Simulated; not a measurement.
With plane-wave PAW r²SCAN, P in the black phosphorus structure (Cmce) relaxes to a = 3.300 Å, b = 11.017 Å, c = 4.557 Å. P has 3 nearest neighbours from 2.21 Å (trigonal pyramidal).

It is gapped at this level: 0.25 eV (direct).

Measured, for comparison: gap (eV) 0.35 [temperature not stated; as given in arXiv:1807.05623] against 0.25; V (Å³/atom) 18.97 [temperature not stated; as given in S. Appalakondaiah, G. Vaitheeswaran, S. Lebègue et al., Physical Review B (2012), arXiv:1211.3512] against 20.71. The calculation is for a static lattice.

The r²SCAN relaxation kept the symmetry of its start. A crystal of weakly bound layers computed without a dispersion correction: the cell and the soft elastic constants depend strongly on that.

Potentials: the earlier of the program's two PAW sets. The files were generated under PBE; for other functionals the program regenerates the frozen cores, and for LDA and PBEsol the local potential too.
